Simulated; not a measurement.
# B2H+ (triplet): one geometry, many settings

What do other methods and options give for B2H+ (triplet) at this geometry, and how long do they take?

Program: an electronic-structure code, Gaussian basis. Level of theory: the settings change from run to run. These are calculated values, not measurements.

17 further runs of the same task are left out: 1 for a mislabelled method, 5 that didn't finish, 11 set aside as unsound or not needed.

## Step 1: The geometry

The geometry is a PBE0/def2-TZVP stationary point (not a proven minimum) of the parent state, kept for this charge and spin.

3 atoms, charge 1, spin multiplicity 3.

Atoms are counted from 1 here; the program's logs count them from 0.

Bond lengths: B1–B2 1.523 Å, B1–H3 1.177 Å. Angles: B2–B1–H3 180.0°.

## Step 2: CCSD on ROHF/cc-pVDZ

Input file in.yaml:

```yaml
crystal:
  periodic: [false, false, false]
  atoms:
    - {symbol: B, position_ang: [0.000000, 0.000000, 0.115089]}
    - {symbol: B, position_ang: [0.000000, 0.000000, -1.407623]}
    - {symbol: H, position_ang: [0.000000, 0.000000, 1.292533]}
basis:
  gaussian: {orbitals: cc-pVDZ}
total_charge: 1
magnetization: {spin_polarized: false, initial_magnetization: 2}
correlation: {method: ccsd, electrons: outside_noble_gas}
```

The run is started by

```
dft run in.yaml --threads 1 --pin off --events-out ev --progress --plain --max-ram 2393MiB
```

What it wrote (excerpt; [...] marks lines left out):

```text
Functional definition: HF
  name "HF"
  cite "Fock, Z. Phys. 61, 126 (1930) doi:10.1007/BF01340294"
  parent pbe
[...]
308 factors; integrals over basis functions are off by at most 1.3e-3 eV
[...]
mean field -1346.31422411 eV, -49.4761351716 hartree, gradient 2.4e-6 eV, S^2 2.000000; 3 other end points of the search recorded, 0 dependent functions left out
[...]
determinant -1346.31422411 eV, -49.4761351716 hartree, with singles and doubles -1349.09437862 eV, -49.5783039652 hartree
determinant -1344.33216625 eV, -49.4032958886 hartree, with singles and doubles -1347.62168567 eV, -49.5241834977 hartree
2 core orbitals not correlated: weight in the atoms' cores, before any rotation towards them, 1.000 or more for the frozen orbitals, at most 0.000 for the correlated occupied ones
reference -1346.31422411 eV, -49.4761351716 hartree; 4, 2 occupied and 27, 29 virtual orbitals, 308 factors
second order -2.07001191 eV of doubles, -0.02868885 eV of singles
cycle   1  -2.76791140 eV  change   -1.2e-1 eV  update   1.7e-2
[...]
cycle   9  -2.78549918 eV  change    3.7e-6 eV  update   4.0e-6
Total energy: -1349.09972329 eV, -49.5785003782 hartree
```

It took 0.45 s on 1 thread of Arm Neoverse V2, shared host.

From the report: correlation -2.7855 eV; T1 0.020; largest double amplitude 0.07.

## Step 3: CCSDT(Q)/STO-3G

Changes to in.yaml since step 2:

```diff
@@ -7,5 +7,6 @@
 basis:
-  gaussian: {orbitals: cc-pVDZ}
+  gaussian: {orbitals: STO-3G}
 total_charge: 1
 magnetization: {spin_polarized: false, initial_magnetization: 2}
-correlation: {method: ccsd, electrons: outside_noble_gas}
+hamiltonian: {xc: {name: B3LYP}}
+correlation: {method: ccsdt_q, electrons: outside_noble_gas}
```

Same command.

What it wrote (excerpt; [...] marks lines left out):

```text
Functional definition: B3LYP
  name "B3LYP"
  cite "Stephens, Devlin, Chabalowski & Frisch, J. Phys. Chem. 98, 11623 (1994) doi:10.1021/j100096a001"
  cite "Becke, Phys. Rev. A 38, 3098 (1988) doi:10.1103/PhysRevA.38.3098"
  cite "Lee, Yang & Parr, Phys. Rev. B 37, 785 (1988) doi:10.1103/PhysRevB.37.785"
  cite "Vosko, Wilk & Nusair, Can. J. Phys. 58, 1200 (1980) doi:10.1139/p80-159"
[...]
167 factors; integrals over basis functions are off by at most 3.2e-8 eV
[...]
mean field -1337.21427467 eV, -49.1417181977 hartree, gradient 9.7e-7 eV, S^2 2.000000; 6 other end points of the search recorded, 0 dependent functions left out
[...]
2 core orbitals not correlated: weight in the atoms' cores, before any rotation towards them, 1.000 or more for the frozen orbitals, at most 0.000 for the correlated occupied ones
reference -1329.75109489 eV, -48.8674513995 hartree; 4, 2 occupied and 5, 7 virtual orbitals, 167 factors
second order -1.05858600 eV of doubles, -0.02977347 eV of singles
cycle   1  -1.41822466 eV  change   -3.3e-1 eV  update   5.0e-2
[...]
cycle  15  -1.64552012 eV  change   -7.4e-8 eV  update   1.9e-7
perturbative correction -0.00061138 eV, -0.0000224679 hartree
Total energy: -1331.39722639 eV, -48.9279456164 hartree
```

Run time: 1.5 s. Hardware: 1 thread of Arm Neoverse V2, shared host.

From the report: correlation -1.6461 eV; T1 0.010; largest double amplitude 0.08. The orbitals are Kohn-Sham ones, so correlation energy and T1 don't compare with those on Hartree-Fock orbitals.

## Step 4: CCSD on UHF/def2-SVP

Input file in.yaml:

```yaml
crystal:
  periodic: [false, false, false]
  atoms:
    - {symbol: B, position_ang: [0.000000, 0.000000, 0.115089]}
    - {symbol: B, position_ang: [0.000000, 0.000000, -1.407623]}
    - {symbol: H, position_ang: [0.000000, 0.000000, 1.292533]}
basis:
  gaussian: {orbitals: def2-SVP, fitting: {mean_field: def2-universal-jkfit}}
total_charge: 1
magnetization: {spin_polarized: true, initial_magnetization: 2}
correlation: {method: ccsd, electrons: valence}
scf: {omitted_lower_state_checks: [cluster_reference]}
```

Same command.

What it wrote (excerpt; [...] marks lines left out):

```text
Functional definition: HF
  name "HF"
  cite "Fock, Z. Phys. 61, 126 (1930) doi:10.1007/BF01340294"
  parent pbe
[...]
168 factors; integrals over basis functions are off by at most 2.2e-1 eV
[...]
mean field -1345.05357052 eV, -49.4298070067 hartree, gradient 8.9e-7 eV, S^2 2.002604; 2 other end points of the search recorded, 0 dependent functions left out
2 core orbitals not correlated: weight in the atoms' cores, before any rotation towards them, 1.000 or more for the frozen orbitals, at most 0.000 for the correlated occupied ones
reference -1345.05357052 eV, -49.4298070067 hartree; 4, 2 occupied and 27, 29 virtual orbitals, 168 factors
second order -2.12644353 eV of doubles, -0.00000000 eV of singles
cycle   1  -2.58727830 eV  change   -4.6e-1 eV  update   5.2e-2
[...]
cycle  11  -2.79871346 eV  change   -2.3e-6 eV  update   2.5e-6
Total energy: -1347.85228398 eV, -49.5326578293 hartree
Checks for a lower state left out: cluster_reference
```

It took 0.24 s on 1 thread of Arm Neoverse V2, shared host.

From the report: ⟨S²⟩ of the determinant 2.003 (pure triplet: 2.00); correlation -2.7987 eV; T1 0.016; largest double amplitude 0.07.

## Step 5: CISDT/cc-pVDZ

Input file in.yaml:

```yaml
crystal:
  periodic: [false, false, false]
  atoms:
    - {symbol: B, position_ang: [0.000000, 0.000000, 0.115089]}
    - {symbol: B, position_ang: [0.000000, 0.000000, -1.407623]}
    - {symbol: H, position_ang: [0.000000, 0.000000, 1.292533]}
basis:
  gaussian: {orbitals: cc-pVDZ}
total_charge: 1
magnetization: {spin_polarized: false, initial_magnetization: 2}
correlation: {active_space: {ras: {orbitals: [2, 2, 27], electrons: 6, max_holes: 3, max_particles: 3}, fixed_orbitals: true}}
```

The command is unchanged.

What it wrote:

```text
Functional definition: HF
  name "HF"
  cite "Fock, Z. Phys. 61, 126 (1930) doi:10.1007/BF01340294"
  parent pbe
  exchange = exact_x
  correlation = 0
308 factors; integrals over basis functions are off by at most 1.3e-3 eV
mean field evaluation 1: about -1344.9770 eV, gradient 9.6e0 eV
mean field evaluation 2: about -1344.9778 eV, gradient 9.6e0 eV
mean field evaluation 4: about -1346.2846 eV, gradient 1.0e0 eV
mean field evaluation 8: about -1346.3142 eV, gradient 2.6e-3 eV
mean field evaluation 16: about -1346.3142 eV, gradient 6.1e-6 eV
mean field -1346.31422411 eV, -49.4761351716 hartree, gradient 2.4e-6 eV, S^2 2.000000; 2 other end points of the search recorded, 0 dependent functions left out
reference -1346.31422411 eV, -49.4761351716 hartree; 6, 4 occupied and 27, 29 virtual orbitals, 308 factors
state -1349.11628229 eV, -49.5791089104 hartree
Total energy: -1349.11628229 eV, -49.5791089104 hartree
```

Run time: 1.8 s. Hardware: 1 thread of Arm Neoverse V2, shared host.

From the report: 123,488 determinants.

## Step 6: CISD/6-31G*

Input file in.yaml:

```yaml
crystal:
  periodic: [false, false, false]
  atoms:
    - {symbol: B, position_ang: [0.000000, 0.000000, 0.115089]}
    - {symbol: B, position_ang: [0.000000, 0.000000, -1.407623]}
    - {symbol: H, position_ang: [0.000000, 0.000000, 1.292533]}
basis:
  gaussian: {orbitals: "6-31G*"}
total_charge: 1
magnetization: {spin_polarized: false, initial_magnetization: 2}
correlation: {active_space: {ras: {orbitals: [2, 2, 26], electrons: 6, max_holes: 2, max_particles: 2}, fixed_orbitals: true}}
```

Same command.

What it wrote:

```text
Functional definition: HF
  name "HF"
  cite "Fock, Z. Phys. 61, 126 (1930) doi:10.1007/BF01340294"
  parent pbe
  exchange = exact_x
  correlation = 0
312 factors; integrals over basis functions are off by at most 1.1e-3 eV
mean field evaluation 1: about -1344.9436 eV, gradient 9.8e0 eV
mean field evaluation 2: about -1344.9487 eV, gradient 9.8e0 eV
mean field evaluation 4: about -1346.2376 eV, gradient 1.0e0 eV
mean field evaluation 8: about -1346.2659 eV, gradient 2.5e-3 eV
mean field evaluation 16: about -1346.2659 eV, gradient 2.5e-6 eV
mean field -1346.26587185 eV, -49.4743582587 hartree, gradient 9.6e-6 eV, S^2 2.000000; 2 other end points of the search recorded, 0 dependent functions left out
reference -1346.26587185 eV, -49.4743582587 hartree; 6, 4 occupied and 26, 28 virtual orbitals, 312 factors
state -1348.94150490 eV, -49.5726859596 hartree
Total energy: -1348.94150490 eV, -49.5726859596 hartree
```

Run time: 0.63 s. Hardware: 1 thread of Arm Neoverse V2, shared host.

From the report: 7,976 determinants.

## Step 7: MP2 on UHF/6-31G

Input file in.yaml:

```yaml
crystal:
  periodic: [false, false, false]
  atoms:
    - {symbol: B, position_ang: [0.000000, 0.000000, 0.115089]}
    - {symbol: B, position_ang: [0.000000, 0.000000, -1.407623]}
    - {symbol: H, position_ang: [0.000000, 0.000000, 1.292533]}
basis:
  gaussian: {orbitals: 6-31G}
total_charge: 1
magnetization: {spin_polarized: true, initial_magnetization: 2}
correlation: {method: mp2, electrons: all}
```

Launched as before.

What it wrote:

```text
Functional definition: HF
  name "HF"
  cite "Fock, Z. Phys. 61, 126 (1930) doi:10.1007/BF01340294"
  parent pbe
  exchange = exact_x
  correlation = 0
284 factors; integrals over basis functions are off by at most 2.3e-4 eV
mean field evaluation 1: about -1344.6206 eV, gradient 8.5e0 eV
mean field evaluation 2: about -1344.6260 eV, gradient 8.5e0 eV
mean field evaluation 4: about -1345.8272 eV, gradient 1.3e0 eV
mean field evaluation 8: about -1345.8880 eV, gradient 5.2e-3 eV
mean field evaluation 16: about -1345.8912 eV, gradient 7.2e-4 eV
mean field -1345.88797664 eV, -49.4604708658 hartree, gradient 2.1e-6 eV, S^2 2.001285; 2 other end points of the search recorded, 0 dependent functions left out
reference -1345.88797664 eV, -49.4604708658 hartree; 6, 4 occupied and 14, 16 virtual orbitals, 284 factors
second order -1.37592392 eV of doubles, -0.00000000 eV of singles
Total energy: -1347.26390056 eV, -49.5110351372 hartree
```

It took 0.12 s on 1 thread of Arm Neoverse V2, shared host.

From the report: ⟨S²⟩ of the determinant 2.001 (pure triplet: 2.00).

## Step 8: CCSDT on ROHF/6-31G

Changes to in.yaml since step 7:

```diff
@@ -9,3 +9,3 @@
 total_charge: 1
-magnetization: {spin_polarized: true, initial_magnetization: 2}
-correlation: {method: mp2, electrons: all}
+magnetization: {spin_polarized: false, initial_magnetization: 2}
+correlation: {method: ccsdt, electrons: outside_noble_gas}
```

Launched as before.

What it wrote (excerpt; [...] marks lines left out):

```text
Functional definition: HF
  name "HF"
  cite "Fock, Z. Phys. 61, 126 (1930) doi:10.1007/BF01340294"
  parent pbe
[...]
436 factors; integrals over basis functions are off by at most 1.5e-7 eV
[...]
mean field -1345.87765793 eV, -49.4600916601 hartree, gradient 5.6e-6 eV, S^2 2.000000; 3 other end points of the search recorded, 0 dependent functions left out
[...]
determinant -1345.87765793 eV, -49.4600916601 hartree, with singles and doubles -1347.73900737 eV, -49.5284949906 hartree
determinant -1343.87680574 eV, -49.3865616984 hartree, with singles and doubles -1346.21946347 eV, -49.4726527823 hartree
2 core orbitals not correlated: weight in the atoms' cores, before any rotation towards them, 1.000 or more for the frozen orbitals, at most 0.000 for the correlated occupied ones
reference -1345.87765793 eV, -49.4600916601 hartree; 4, 2 occupied and 14, 16 virtual orbitals, 436 factors
second order -1.31442564 eV of doubles, -0.00560753 eV of singles
cycle   1  -1.66067922 eV  change   -3.4e-1 eV  update   5.1e-2
[...]
cycle  15  -1.91065310 eV  change    1.3e-8 eV  update   4.5e-7
Total energy: -1347.78831102 eV, -49.5303068663 hartree
```

Wall time 0.78 s (1 thread of Arm Neoverse V2, shared host).

From the report: correlation -1.9107 eV; T1 0.019; largest double amplitude 0.07.

## Step 9: CCSDT(Q)/B on ROHF/6-31G

Changes to in.yaml since step 8:

```diff
@@ -10,2 +10,4 @@
 magnetization: {spin_polarized: false, initial_magnetization: 2}
-correlation: {method: ccsdt, electrons: outside_noble_gas}
+correlation: {method: ccsdt_q_b, electrons: outside_noble_gas}
+scf: {lower_state_search: off}
+output: {forces: true}
```

The command is unchanged.

What it wrote (excerpt; [...] marks lines left out):

```text
Functional definition: HF
  name "HF"
  cite "Fock, Z. Phys. 61, 126 (1930) doi:10.1007/BF01340294"
  parent pbe
[...]
436 factors; integrals over basis functions are off by at most 1.5e-7 eV
[...]
mean field -1345.87765793 eV, -49.4600916601 hartree, gradient 5.6e-6 eV, S^2 2.000000; 0 other end points of the search recorded, 0 dependent functions left out
2 core orbitals not correlated: weight in the atoms' cores, before any rotation towards them, 1.000 or more for the frozen orbitals, at most 0.000 for the correlated occupied ones
reference -1345.87765793 eV, -49.4600916601 hartree; 4, 2 occupied and 14, 16 virtual orbitals, 436 factors
second order -1.31442564 eV of doubles, -0.00560753 eV of singles
cycle   1  -1.66067922 eV  change   -3.4e-1 eV  update   5.1e-2
[...]
cycle  15  -1.91065308 eV  change    4.4e-8 eV  update   4.5e-7
perturbative correction -0.00119235 eV, -0.0000438179 hartree
[...]
Total energy: -1347.78950335 eV, -49.5303506836 hartree
Atom 0 at     0.000000     0.000000     0.115089 Å, force     0.000000     0.000000     4.065525 eV/Å
Atom 1 at     0.000000     0.000000    -1.407623 Å, force    -0.000000    -0.000000    -4.231774 eV/Å
Atom 2 at     0.000000     0.000000     1.292533 Å, force     0.000000     0.000000     0.166249 eV/Å
Dipole moment:    -0.000000     0.000000     0.008994 e Å
Checks for a lower state left out: starts, cluster_reference, orbital_swaps, neighbouring_geometries, increment
```

Wall time 5.5 s (1 thread of Arm Neoverse V2, shared host).

From the report: correlation -1.9118 eV; T1 0.019; largest double amplitude 0.07.

## Step 10: CISD/pcseg-2

Input file in.yaml:

```yaml
crystal:
  periodic: [false, false, false]
  atoms:
    - {symbol: B, position_ang: [0.000000, 0.000000, 0.115089]}
    - {symbol: B, position_ang: [0.000000, 0.000000, -1.407623]}
    - {symbol: H, position_ang: [0.000000, 0.000000, 1.292533]}
basis:
  gaussian: {orbitals: pcseg-2}
total_charge: 1
magnetization: {spin_polarized: false, initial_magnetization: 2}
correlation: {active_space: {ras: {orbitals: [2, 2, 68], electrons: 6, max_holes: 2, max_particles: 2}, fixed_orbitals: true}}
```

The command is unchanged.

What it wrote:

```text
Functional definition: HF
  name "HF"
  cite "Fock, Z. Phys. 61, 126 (1930) doi:10.1007/BF01340294"
  parent pbe
  exchange = exact_x
  correlation = 0
445 factors; integrals over basis functions are off by at most 1.3e-3 eV
mean field evaluation 1: about -1345.0370 eV, gradient 1.1e1 eV
mean field evaluation 2: about -1345.0477 eV, gradient 1.1e1 eV
mean field evaluation 4: about -1346.4613 eV, gradient 1.2e0 eV
mean field evaluation 8: about -1346.4999 eV, gradient 9.4e-2 eV
mean field evaluation 16: about -1346.5112 eV, gradient 6.9e-1 eV
mean field -1346.50003371 eV, -49.4829635483 hartree, gradient 2.2e-6 eV, S^2 2.000000; 2 other end points of the search recorded, 0 dependent functions left out
reference -1346.50003371 eV, -49.4829635483 hartree; 6, 4 occupied and 68, 70 virtual orbitals, 445 factors
state -1349.69008869 eV, -49.6001959066 hartree
Total energy: -1349.69008869 eV, -49.6001959066 hartree
```

Wall time 2.8 s (1 thread of Arm Neoverse V2, shared host).

From the report: 50,048 determinants.

## Step 11: All runs side by side

Where basis and cores are those of an earlier FCI/6-31G run (-1347.7900 eV), and the state is the same kind, the miss against it is given.

```tsv
level	correlated	functions	energy (eV)	from FCI (meV)	time
CCSD on ROHF/cc-pVDZ	outside noble gas	33	-1349.0997		0.45 s
CCSDT(Q)/STO-3G (on B3LYP orbitals)	outside noble gas	11	-1331.3972		1.5 s
CCSD on UHF/def2-SVP	valence	33	-1347.8523		0.24 s
CISDT/cc-pVDZ	valence	33	-1349.1163		1.8 s
CISD/6-31G*	valence	32	-1348.9415		0.63 s
MP2 on UHF/6-31G	all	20	-1347.2639		0.12 s
CCSDT on ROHF/6-31G	outside noble gas	20	-1347.7883	1.7	0.78 s
CCSDT(Q)/B on ROHF/6-31G	outside noble gas	20	-1347.7895	0.5	5.5 s
CISD/pcseg-2	outside noble gas	74	-1349.6901		2.8 s
```

## Step 12: Outcome

| quantity | value |
| --- | --- |
| runs | 9 |
| quickest | MP2 on UHF/6-31G, 0.12 s |
| slowest | CCSDT(Q)/B on ROHF/6-31G, 5.5 s |

**Reading.** Total energies in different bases, with other cores or another treatment of relativity can't be set against each other. CCSDT(Q)/B on ROHF/6-31G took 46 times as long as MP2 on UHF/6-31G; the jobs differ in more than the method. Among the correlated runs with a miss given, it spans +1 to +2 meV.
